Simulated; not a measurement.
# Data sheet: Ni (DFT)

Ni:
```xyz
1
Lattice="0.0000 1.7318 1.7318 1.7318 0.0000 1.7318 1.7318 1.7318 0.0000" Properties=species:S:1:pos:R:3 pbc="T T T"
Ni     0.0000     0.0000     0.0000
```
The run started spin-polarised and ended ferromagnetic.

Space group Fm-3m (No. 225), fcc (Cu type); conventional cell a = b = c = 3.464 Å, α = β = γ = 90.00°.

Method: DFT-PBEsol with PAW potentials. The cell and atoms are relaxed at this level. Other levels are named where they apply.

Cell and energy:

```json
{
  "volume_per_atom": "10.39 Å³",
  "density": "9.38 g/cm³"
}
```

Electronic structure:

```json
{
  "electronic_character": "metallic (no gap)",
  "Density of states at the Fermi level": "1.6 states/eV per atom (mean over ±0.08 eV)"
}
```

Magnetism:

```json
{
 "magnetic_order": "ferromagnetic",
 "net_moment": "0.63 μB per atom"
}
```

Mechanics:

```json
{
 "Bulk modulus (Birch–Murnaghan fit)": "231 GPa",
 "Pressure derivative B′": "4.8",
 "Elastic constants (relaxed ions, GPa)": "C11 = 318, C12 = 185, C44 = 151",
 "mechanical_stability": "stable (all eigenvalues of C positive)",
 "hill_bulk_and_shear_moduli": "230 and 108 GPa",
 "Young's modulus": "281 GPa",
 "Poisson's ratio": "0.30",
 "debye_temperature_from_the_elastic_constants": "518 K"
}
```

Measured values beside these (the calculation is for a static lattice, so differences also hold thermal and zero-point effects unless the basis says static lattice):

```tsv
quantity	measured	PBEsol	basis and source
a (Å)	3.508	3.464	static lattice; 0 K; static lattice: zero-point anharmonic expansion removed; as given in Daniel Mejia-Rodriguez, S. B. Trickey, Physical review. B. (2018), arXiv:1807.09216
B₀ (GPa)	192	231	static lattice; 0 K; 0 K value with the zero-point phonon effect removed; as given in Daniel Mejia-Rodriguez, S. B. Trickey, Physical review. B. (2018), arXiv:1807.09216
C11 (GPa)	261	318	0 K or low temperature; 0 K; low-temperature values given for 0 K; zero-point effects included; as given in Changle Li, Song Lu, Levente Vitos, Scripta Materialia (2021), arXiv:2102.01972
C12 (GPa)	151	185	0 K or low temperature; 0 K; low-temperature values given for 0 K; zero-point effects included; as given in Changle Li, Song Lu, Levente Vitos, Scripta Materialia (2021), arXiv:2102.01972
C44 (GPa)	132	151	0 K or low temperature; 0 K; low-temperature values given for 0 K; zero-point effects included; as given in Changle Li, Song Lu, Levente Vitos, Scripta Materialia (2021), arXiv:2102.01972
```

The PBEsol relaxation kept the symmetry of its start. The final state is ferromagnetic, chosen from 3 collinear starts compared on coarse meshes (ties went to the first, and starts can fall back to one state), not a proven ground state. Textbook magnetic order: ferromagnetic. As this level gives no gap, shear constants depend on the k-mesh and smearing (Fermi–Dirac, 0.1 eV here). On the denser mesh and wider smearing of the elastic run this cell carries a stress of 0.3 GPa.

Potentials: the earlier of the program's two PAW sets. The files were generated under PBE; for other functionals the program regenerates the frozen cores, and for LDA and PBEsol the local potential too.
